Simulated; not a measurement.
# BN2+ (quintet): one geometry, many settings, part 2 of 2

Gaussian basis; the settings change from run to run. The steps go on from the part before.

### Step 9. CCSD(T) on UHF/cc-pVDZ

File in.yaml:

```yaml
crystal:
  periodic: [false, false, false]
  atoms:
    - {symbol: B, position_ang: [0.000000, 0.000000, 1.266000]}
    - {symbol: N, position_ang: [0.000000, 0.000000, -0.048200]}
    - {symbol: N, position_ang: [0.000000, 0.000000, -1.217800]}
basis:
  gaussian: {orbitals: cc-pVDZ}
total_charge: 1
magnetization: {spin_polarized: true, initial_magnetization: 4}
correlation: {method: ccsd_t, electrons: outside_noble_gas, diis_vectors: 4}
scf: {omitted_lower_state_checks: [cluster_reference]}
output: {forces: true}
```

Started as:

```
$ dft run in.yaml --threads 1 --pin off --events-out ev --progress --plain --max-ram 2393MiB
```

The program printed:

```text
Functional definition: HF
  name "HF"
  cite "Fock, Z. Phys. 61, 126 (1930) doi:10.1007/BF01340294"
  parent pbe
  exchange = exact_x
  correlation = 0
these checks for a lower state are left out or cut short: cluster_reference
409 factors; integrals over basis functions are off by at most 1.0e-3 eV
mean field evaluation 1: about -3614.4876 eV, gradient 2.8e1 eV
mean field evaluation 2: about -3614.7163 eV, gradient 2.8e1 eV
mean field evaluation 4: about -3619.4060 eV, gradient 4.2e0 eV
mean field evaluation 8: about -3619.7689 eV, gradient 6.1e-1 eV
mean field evaluation 16: about -3619.7779 eV, gradient 5.9e-6 eV
mean field evaluation 32: about -3609.0010 eV, gradient 2.8e1 eV
mean field -3619.77794514 eV, -133.0243859102 hartree, gradient 5.9e-6 eV, S^2 6.101801; 4 other end points of the search recorded, 0 dependent functions left out
3 core orbitals not correlated: weight in the atoms' cores, before any rotation towards them, 1.000 or more for the frozen orbitals, at most 0.000 for the correlated occupied ones
reference -3619.77794514 eV, -133.0243859102 hartree; 8, 4 occupied and 31, 35 virtual orbitals, 409 factors
second order -7.35699440 eV of doubles, -0.00000000 eV of singles
cycle   1  -7.57072496 eV  change   -2.1e-1 eV  update   7.9e-2
cycle   2  -7.87329163 eV  change   -3.0e-1 eV  update   3.4e-2
cycle   3  -7.98361653 eV  change   -1.1e-1 eV  update   2.2e-2
cycle   4  -7.99119727 eV  change   -7.6e-3 eV  update   8.8e-3
cycle   5  -7.99710676 eV  change   -5.9e-3 eV  update   3.7e-3
cycle   6  -7.99848664 eV  change   -1.4e-3 eV  update   1.6e-3
cycle   7  -7.99995199 eV  change   -1.5e-3 eV  update   6.7e-4
cycle   8  -8.00007138 eV  change   -1.2e-4 eV  update   2.3e-4
cycle   9  -8.00014275 eV  change   -7.1e-5 eV  update   8.2e-5
cycle  10  -8.00015796 eV  change   -1.5e-5 eV  update   3.5e-5
cycle  11  -8.00014432 eV  change    1.4e-5 eV  update   1.5e-5
cycle  12  -8.00014288 eV  change    1.4e-6 eV  update   6.4e-6
cycle  13  -8.00014005 eV  change    2.8e-6 eV  update   3.3e-6
cycle  14  -8.00014115 eV  change   -1.1e-6 eV  update   1.4e-6
cycle  15  -8.00014123 eV  change   -7.9e-8 eV  update   5.3e-7
perturbative correction -0.29977638 eV, -0.0110165787 hartree
the calculation of the forces begins
Total energy: -3628.07786274 eV, -133.3294022563 hartree
Atom 0 at     0.000000     0.000000     1.266000 Å, force    -0.000000     0.000000     0.458894 eV/Å
Atom 1 at     0.000000     0.000000    -0.048200 Å, force     0.000000    -0.000000     3.667400 eV/Å
Atom 2 at     0.000000     0.000000    -1.217800 Å, force    -0.000000    -0.000000    -4.126294 eV/Å
Dipole moment:     0.000000    -0.000000     0.080364 e Å
Checks for a lower state left out: cluster_reference
```

Run time: 9 s. Hardware: 1 thread of AMD EPYC, shared host.

From the report: ⟨S²⟩ of the determinant 6.102 (pure quintet: 6.00); correlation -8.2999 eV; T1 0.030; largest double amplitude 0.07.

### Step 10. CCSD on ROHF/6-31++G**

File in.yaml:

```yaml
crystal:
  periodic: [false, false, false]
  atoms:
    - {symbol: B, position_ang: [0.000000, 0.000000, 1.266000]}
    - {symbol: N, position_ang: [0.000000, 0.000000, -0.048200]}
    - {symbol: N, position_ang: [0.000000, 0.000000, -1.217800]}
basis:
  gaussian: {orbitals: "6-31++G**"}
total_charge: 1
magnetization: {spin_polarized: false, initial_magnetization: 4}
correlation: {method: ccsd, electrons: outside_noble_gas}
```

The command is unchanged.

The program printed:

```text
Functional definition: HF
  name "HF"
  cite "Fock, Z. Phys. 61, 126 (1930) doi:10.1007/BF01340294"
  parent pbe
  exchange = exact_x
  correlation = 0
514 factors; integrals over basis functions are off by at most 1.2e-3 eV
mean field evaluation 1: about -3614.0417 eV, gradient 3.7e1 eV
mean field evaluation 2: about -3614.2012 eV, gradient 3.6e1 eV
mean field evaluation 4: about -3618.6945 eV, gradient 3.6e0 eV
mean field evaluation 8: about -3618.8682 eV, gradient 1.3e0 eV
mean field evaluation 16: about -3618.8966 eV, gradient 1.7e-6 eV
mean field evaluation 32: about -3615.5207 eV, gradient 3.4e1 eV
mean field evaluation 64: about -3615.5462 eV, gradient 2.0e0 eV
mean field evaluation 96: about -3615.0847 eV, gradient 2.8e1 eV
mean field evaluation 128: about -3618.6971 eV, gradient 7.8e-4 eV
mean field evaluation 160: about -3606.8745 eV, gradient 3.9e-3 eV
mean field evaluation 192: about -3606.7936 eV, gradient 2.4e0 eV
mean field evaluation 224: about -3607.5493 eV, gradient 4.5e-3 eV
mean field evaluation 256: about -3613.9171 eV, gradient 1.4e-4 eV
mean field evaluation 288: about -3618.6237 eV, gradient 2.3e0 eV
mean field evaluation 320: about -3615.2494 eV, gradient 7.2e-1 eV
mean field evaluation 352: about -3613.9170 eV, gradient 7.9e-2 eV
mean field evaluation 384: about -3612.6564 eV, gradient 2.1e-1 eV
mean field evaluation 416: about -3612.4419 eV, gradient 2.4e-2 eV
mean field -3618.89658638 eV, -132.9919965732 hartree, gradient 2.8e-6 eV, S^2 6.000000; 8 other end points of the search recorded, 0 dependent functions left out
mean field evaluation 448: about -3617.3083 eV, gradient 2.1e1 eV
mean field evaluation 480: about -3614.9535 eV, gradient 8.9e0 eV
determinant -3618.89658638 eV, -132.9919965732 hartree, with singles and doubles -3627.61938551 eV, -133.3125535286 hartree
determinant -3618.69706012 eV, -132.9846641186 hartree, with singles and doubles -3626.97594874 eV, -133.2889076636 hartree
determinant -3615.25522708 eV, -132.8581790872 hartree, with singles and doubles -3623.06499388 eV, -133.1451827233 hartree
determinant -3613.91707111 eV, -132.8090027625 hartree, with singles and doubles -3621.72108589 eV, -133.0957950157 hartree
3 core orbitals not correlated: weight in the atoms' cores, before any rotation towards them, 1.000 or more for the frozen orbitals, at most 0.000 for the correlated occupied ones
reference -3618.89658638 eV, -132.9919965732 hartree; 8, 4 occupied and 46, 50 virtual orbitals, 514 factors
second order -7.85657060 eV of doubles, -0.33904775 eV of singles
cycle   1  -8.71589577 eV  change   -1.6e-1 eV  update   1.9e-2
cycle   2  -8.73644222 eV  change   -2.1e-2 eV  update   5.3e-3
cycle   3  -8.73651131 eV  change   -6.9e-5 eV  update   2.6e-3
cycle   4  -8.73944265 eV  change   -2.9e-3 eV  update   1.1e-3
cycle   5  -8.74086375 eV  change   -1.4e-3 eV  update   5.8e-4
cycle   6  -8.74173329 eV  change   -8.7e-4 eV  update   2.6e-4
cycle   7  -8.74197762 eV  change   -2.4e-4 eV  update   8.8e-5
cycle   8  -8.74201749 eV  change   -4.0e-5 eV  update   2.8e-5
cycle   9  -8.74201528 eV  change    2.2e-6 eV  update   9.9e-6
Total energy: -3627.63860166 eV, -133.3132597092 hartree
```

It took 14 s on 1 thread of AMD EPYC, shared host.

From the report: correlation -8.7420 eV; T1 0.053; largest double amplitude 0.06.

### Step 11. All runs side by side

Where basis and cores are those of an earlier UCCSDT(Q)/cc-pVDZ run (-3628.1478 eV), and the state is the same kind, the miss against it is given. † marks a result that the program doubts.

```csv
level,correlated,functions,energy (eV),from UCCSDT(Q) (meV),time
MP2 on UHF/cc-pVDZ,outside noble gas,42,-3627.1349,1012.8,1.9 s
"CASSCF(6,5)/def2-SVP (mean of several states, beside a point charge)",,42,-3611.2315,,5.5 s
"NEVPT4(SD)(4,7)/STO-3G (relativity set)",all,15,-3578.2080,,4.2 s
"CASCI(6,5)/6-31G †",,27,-3617.5309,,1.2 s
BCCD(T) on UHF/6-31G (beside a point charge),outside noble gas,27,-3625.1990,,14 s
MP2 on UHF/cc-pVDZ,outside noble gas,42,-3627.1349,1012.8,2 s
BCCD/cc-pVDZ (on r2SCAN orbitals),valence,42,-3627.7117,436.1,13 s
CCSD(T) on UHF/cc-pVDZ,outside noble gas,42,-3628.0779,69.9,9 s
CCSD on ROHF/6-31++G**,outside noble gas,57,-3627.6386,,14 s
```

### Step 12. Outcome

What follows sums up all 2 parts.

```
quantity                                               value
    runs                                                   9
quickest                           CASCI(6,5)/6-31G †, 1.2 s
 slowest  BCCD(T) on UHF/6-31G (beside a point charge), 14 s
```

**Reading.** Total energies in different bases, with other cores or another treatment of relativity can't be set against each other. BCCD(T) on UHF/6-31G (beside a point charge) took 12 times as long as CASCI(6,5)/6-31G †; the jobs differ in more than the method. Among the correlated runs with a miss given, it spans +70 to +1013 meV. Cores frozen from Kohn-Sham orbitals shift the total energy.
